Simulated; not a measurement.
# C4H7ClO: single points with varied inputs, part 2 of 2

Gaussian basis; the settings change from run to run.

### 8 wB97X/def2-mTZVPP

Options: the search for lower states set to off.

The input, in.yaml:

```yaml
crystal:
  periodic: [false, false, false]
  atoms:
    - {symbol: C, position_ang: [-1.579149, -1.934518, 0.980629]}
    - {symbol: C, position_ang: [-0.767341, -1.300780, 0.147849]}
    - {symbol: O, position_ang: [-0.274627, -0.068371, 0.407469]}
    - {symbol: C, position_ang: [0.582614, 0.460370, -0.581771]}
    - {symbol: C, position_ang: [1.008760, 1.825241, -0.102056]}
    - {symbol: Cl, position_ang: [2.095934, 2.563454, -1.296493]}
    - {symbol: H, position_ang: [-1.944254, -2.918067, 0.722735]}
    - {symbol: H, position_ang: [-1.888436, -1.490130, 1.918101]}
    - {symbol: H, position_ang: [-0.450935, -1.739433, -0.796726]}
    - {symbol: H, position_ang: [0.061711, 0.544705, -1.542783]}
    - {symbol: H, position_ang: [1.460613, -0.181710, -0.718915]}
    - {symbol: H, position_ang: [1.545984, 1.756894, 0.842538]}
    - {symbol: H, position_ang: [0.149116, 2.482363, 0.019412]}
basis:
  gaussian: {orbitals: def2-mTZVPP}
hamiltonian: {xc: {name: wB97X}}
scf: {lower_state_search: off}
output: {forces: true}
```

On the command line:

```console
> dft run in.yaml --threads 2 --pin off --events-out ev --progress --plain --max-ram 32768MiB --backend cpu
```

The log of the run (excerpt; [...] marks lines left out):

```text
Functional definition: wB97X
  name "wB97X"
  cite "Chai & Head-Gordon, J. Chem. Phys. 128, 084106 (2008) doi:10.1063/1.2834918"
  cite "Becke, J. Chem. Phys. 107, 8554 (1997) doi:10.1063/1.475007"
[...]
  # The coefficients of nought are those of the uniform gas.
[...]
      + exact_x_lr(omega)
[...]
      + integral(e_c_pw_opposite_spin*poly(b97_u_opposite, 1, cos1, cos2, cos3, cos4))
[...]
1497 factors; integrals over basis functions are off by at most 1.2e-3 eV
356 factors; integrals over basis functions are off by at most 7.3e-6 eV
[...]
mean field -18831.65420779 eV, -692.0505275826 hartree, gradient 7.4e-6 eV, S^2 0.000000; 0 other end points of the search recorded, 0 dependent functions left out
[...]
reference -18831.65417619 eV, -692.0505264215 hartree; 28, 28 occupied and 134, 134 virtual orbitals, 1497 factors
Total energy: -18831.65417619 eV, -692.0505264215 hartree
[...]
Atom 5 at     2.095934     2.563454    -1.296493 Å, force     0.164082     0.114817    -0.176988 eV/Å
Atom 6 at    -1.944254    -2.918067     0.722735 Å, force    -0.006773    -0.014419    -0.001506 eV/Å
Atom 7 at    -1.888436    -1.490130     1.918101 Å, force     0.005823     0.012348     0.001416 eV/Å
Atom 8 at    -0.450935    -1.739433    -0.796726 Å, force     0.005600    -0.001431    -0.011210 eV/Å
Atom 9 at     0.061711     0.544705    -1.542783 Å, force    -0.014764     0.004318     0.004900 eV/Å
Atom 10 at     1.460613    -0.181710    -0.718915 Å, force     0.002685    -0.005130     0.015569 eV/Å
Atom 11 at     1.545984     1.756894     0.842538 Å, force    -0.015007    -0.012566    -0.003657 eV/Å
Atom 12 at     0.149116     2.482363     0.019412 Å, force    -0.001898    -0.019733     0.004243 eV/Å
Dipole moment:    -0.070518    -0.166381    -0.029545 e Å
Checks for a lower state left out: stability, starts, cluster_reference, orbital_swaps, neighbouring_geometries, increment
```

Wall time 6.5 s (2 threads of AMD EPYC 7R13, shared host).

Largest force 0.358 eV/Å, dipole 0.88 D.

### 9 SVWN5/aug-cc-pVTZ

Options: atoms shaken by 0.15 Å, high accuracy.

The input, in.yaml:

```yaml
crystal:
  periodic: [false, false, false]
  atoms:
    - {symbol: C, position_ang: [-1.597613, -1.836820, 1.064016]}
    - {symbol: C, position_ang: [-0.465992, -1.241783, 0.295756]}
    - {symbol: O, position_ang: [-0.211875, -0.080981, 0.133445]}
    - {symbol: C, position_ang: [0.688286, 0.427428, -0.595815]}
    - {symbol: C, position_ang: [0.895070, 1.526238, 0.086679]}
    - {symbol: Cl, position_ang: [2.131488, 2.541911, -1.546009]}
    - {symbol: H, position_ang: [-1.516733, -2.995410, 0.738367]}
    - {symbol: H, position_ang: [-1.556421, -1.228082, 1.920102]}
    - {symbol: H, position_ang: [-0.341388, -1.546036, -0.533530]}
    - {symbol: H, position_ang: [0.135495, 0.578513, -1.333178]}
    - {symbol: H, position_ang: [1.392310, -0.147578, -0.647661]}
    - {symbol: H, position_ang: [1.448049, 1.867560, 0.916943]}
    - {symbol: H, position_ang: [0.118290, 2.574417, -0.013383]}
basis:
  gaussian: {orbitals: aug-cc-pVTZ}
hamiltonian: {xc: {name: SVWN5}}
accuracy: high
```

On the command line:

```console
> dft run in.yaml --threads 2 --pin off --events-out ev --progress --plain --max-ram 32768MiB --backend cuda --devices 0, --max-vram 18GiB
```

The log of the run:

```text
Functional definition: SVWN5
  name "SVWN5"
  cite "Dirac, Proc. Camb. Phil. Soc. 26, 376 (1930) doi:10.1017/S0305004100016108"
  cite "Slater, Phys. Rev. 81, 385 (1951) doi:10.1103/PhysRev.81.385"
  cite "Vosko, Wilk & Nusair, Can. J. Phys. 58, 1200 (1980) doi:10.1139/p80-159"
  exchange = slater_x
  correlation = vwn5_c
6563 factors; integrals over basis functions are off by at most 3.7e-9 eV
mean field evaluation 1: about -18703.3026 eV, gradient 1.1e2 eV
mean field evaluation 2: about -18522.6640 eV, gradient 2.5e2 eV
mean field evaluation 4: about -18723.5897 eV, gradient 5.7e1 eV
mean field evaluation 8: about -18730.2098 eV, gradient 1.4e0 eV
mean field evaluation 16: about -18730.2130 eV, gradient 6.2e-4 eV
mean field -18730.21297611 eV, -688.3226310776 hartree, gradient 6.0e-8 eV, S^2 0.000000; 0 other end points of the search recorded, 0 dependent functions left out
reference -18730.21298269 eV, -688.3226313194 hartree; 28, 28 occupied and 413, 413 virtual orbitals, 6563 factors
Total energy: -18730.21298269 eV, -688.3226313194 hartree
```

Run time: 27 s. Hardware: 1 × H100 (card shared with other runs) with 2 threads of AMD EPYC 7R13, shared host; peak host memory 1.6 GiB.

### 10 wB97M-V/aug-cc-pVTZ

Set apart from the defaults: charge +1, multiplicity 2, a point charge of 0.50 e beside it, high accuracy.

The input, in.yaml:

```yaml
crystal:
  periodic: [false, false, false]
  atoms:
    - {symbol: C, position_ang: [-1.579149, -1.934518, 0.980629]}
    - {symbol: C, position_ang: [-0.767341, -1.300780, 0.147849]}
    - {symbol: O, position_ang: [-0.274627, -0.068371, 0.407469]}
    - {symbol: C, position_ang: [0.582614, 0.460370, -0.581771]}
    - {symbol: C, position_ang: [1.008760, 1.825241, -0.102056]}
    - {symbol: Cl, position_ang: [2.095934, 2.563454, -1.296493]}
    - {symbol: H, position_ang: [-1.944254, -2.918067, 0.722735]}
    - {symbol: H, position_ang: [-1.888436, -1.490130, 1.918101]}
    - {symbol: H, position_ang: [-0.450935, -1.739433, -0.796726]}
    - {symbol: H, position_ang: [0.061711, 0.544705, -1.542783]}
    - {symbol: H, position_ang: [1.460613, -0.181710, -0.718915]}
    - {symbol: H, position_ang: [1.545984, 1.756894, 0.842538]}
    - {symbol: H, position_ang: [0.149116, 2.482363, 0.019412]}
basis:
  gaussian: {orbitals: aug-cc-pVTZ, point_charges: [{charge: 0.50, position_ang: [6.228, 0.878, -0.406]}]}
total_charge: 1
magnetization: {spin_polarized: true, initial_magnetization: 1}
hamiltonian: {xc: {name: wB97M-V}}
accuracy: high
output: {forces: true}
```

Launched as before.

The log of the run:

```text
Functional definition: wB97M-V
  name "wB97M-V"
  cite "Mardirossian & Head-Gordon, J. Chem. Phys. 144, 214110 (2016) doi:10.1063/1.4952647"
  cite "Becke, J. Chem. Phys. 107, 8554 (1997) doi:10.1063/1.475007"
  cite "Vydrov & Van Voorhis, J. Chem. Phys. 133, 244103 (2010) doi:10.1063/1.3521275"
  # Of w^i u^j: cxij and so on, Table III.
  parameter omega = 0.3/bohr
  parameter cx = 0.15
  parameter cx01 = 1.007
  parameter cx10 = 0.259
  parameter css00 = 0.443
  parameter css04 = -1.437
  parameter css10 = -4.535
  parameter css20 = -3.390
  parameter css43 = 4.278
  parameter cos00 = 1.000
  parameter cos10 = 1.358
  parameter cos20 = 2.924
  parameter cos21 = -8.812
  parameter cos60 = -1.390
  parameter cos61 = 9.142
  parameter b = 6.0
  parameter c = 0.01
  gx(w, u) = 1 - cx + cx01*u + cx10*w
  gss(w, u) = css00 + css04*u^4 + css10*w + css20*w^2 + css43*w^4*u^3
  gos(w, u) = cos00 + cos10*w + (cos20 + cos21*u)*w^2 + (cos60 + cos61*u)*w^6
  exchange = spin_sum(e_x_unif_sr(omega)*gx(b97_w, b97_u_x)) + cx*exact_x_sr(omega) + exact_x_lr(omega)
  correlation = spin_sum(e_c_pw_mod_same_spin*gss(b97_w, b97_u_same))
      + integral(e_c_pw_mod_opposite_spin*gos(b97_w_opposite, b97_u_opposite)) + vv10(b, c)
6656 factors; integrals over basis functions are off by at most 1.3e-8 eV
866 factors; integrals over basis functions are off by at most 1.8e-9 eV
mean field evaluation 1: about -18806.0210 eV, gradient 5.2e1 eV
mean field evaluation 2: about -18800.6982 eV, gradient 6.7e1 eV
mean field evaluation 4: about -18820.0137 eV, gradient 8.0e0 eV
mean field evaluation 8: about -18820.5284 eV, gradient 7.4e-1 eV
mean field evaluation 16: about -18820.5405 eV, gradient 2.8e-3 eV
mean field evaluation 32: about -18820.5405 eV, gradient 8.6e-7 eV
mean field -18820.54051927 eV, -691.6421070626 hartree, gradient 5.9e-8 eV, S^2 0.761436; 0 other end points of the search recorded, 0 dependent functions left out
the calculation of the forces begins
reference -18820.54052748 eV, -691.6421073642 hartree; 28, 27 occupied and 413, 414 virtual orbitals, 6656 factors
Total energy: -18820.54052748 eV, -691.6421073642 hartree
Atom 0 at    -1.579149    -1.934518     0.980629 Å, force    -1.903934    -1.049286     2.326494 eV/Å
Atom 1 at    -0.767341    -1.300780     0.147849 Å, force     2.948414     3.376060    -2.098666 eV/Å
Atom 2 at    -0.274627    -0.068371     0.407469 Å, force    -1.951501    -3.346882     0.401533 eV/Å
Atom 3 at     0.582614     0.460370    -0.581771 Å, force     1.185484     0.988282    -1.250397 eV/Å
Atom 4 at     1.008760     1.825241    -0.102056 Å, force     0.008995     0.388066     0.318605 eV/Å
Atom 5 at     2.095934     2.563454    -1.296493 Å, force    -0.012082    -0.166662    -0.053330 eV/Å
Atom 6 at    -1.944254    -2.918067     0.722735 Å, force    -0.012966    -0.019914     0.000320 eV/Å
Atom 7 at    -1.888436    -1.490130     1.918101 Å, force    -0.015566    -0.001677     0.013507 eV/Å
Atom 8 at    -0.450935    -1.739433    -0.796726 Å, force    -0.007226     0.077465     0.069355 eV/Å
Atom 9 at     0.061711     0.544705    -1.542783 Å, force    -0.086464    -0.143141     0.214516 eV/Å
Atom 10 at     1.460613    -0.181710    -0.718915 Å, force    -0.254426    -0.090421     0.133663 eV/Å
Atom 11 at     1.545984     1.756894     0.842538 Å, force    -0.087151     0.006128    -0.055343 eV/Å
Atom 12 at     0.149116     2.482363     0.019412 Å, force     0.072871    -0.057211    -0.002627 eV/Å
Dipole moment:    -1.352731    -1.710715     0.587815 e Å
```

Wall time 39 s (1 × H100 (card shared with other runs) with 2 threads of AMD EPYC 7R13, shared host); peak host memory 2.4 GiB.

Largest force 4.949 eV/Å, ⟨S²⟩ 0.761.

### 11 All runs side by side

```csv
level,charge,multiplicity,geometry,functions,energy (eV),time
PBE/def2-TZVP,0,1,relaxed,234,-18820.690,4.6 s
PBEsol/6-31++G**,0,1,"relaxed, point charge",160,-18774.035,3.3 s
B3LYP/cc-pVDZ,0,1,relaxed,123,-18831.737,2.6 s
wB97X/ANO-RCC-VTZP,0,1,shaken,282,-18874.116,16 s
B2PLYP/def2-SVP,0,1,relaxed,123,-18811.433,9.5 s
wPBEh/def2-SVP,0,1,"shaken, point charge",123,-18807.229,11 s
wB97X/def2-mTZVPP,0,1,relaxed,162,-18831.654,6.5 s
SVWN5/aug-cc-pVTZ,0,1,shaken,441,-18730.213,27 s
wB97M-V/aug-cc-pVTZ,1,2,"relaxed, point charge",441,-18820.541,39 s
```

### 12 Summary of results

What follows sums up all 2 parts.

```
                                         quantity                      value
                                             runs                          9
                                         quickest       B3LYP/cc-pVDZ, 2.6 s
                                          slowest  wB97M-V/aug-cc-pVTZ, 39 s
spread of total energies, same state and geometry                    20.3 eV
                  dipole, same state and geometry             0.76 to 0.88 D
```

What this shows: wB97M-V/aug-cc-pVTZ took 15 times as long as B3LYP/cc-pVDZ. The jobs differ in tasks and options as well as level. Total energies at one charge and spin differ by 20 eV between levels, so only differences within one level mean anything. At the PBE0-D4/def2-TZVP geometry and in the same state, runs without warnings or point charges leave forces up to 0.54 eV/Å (B2PLYP/def2-SVP).
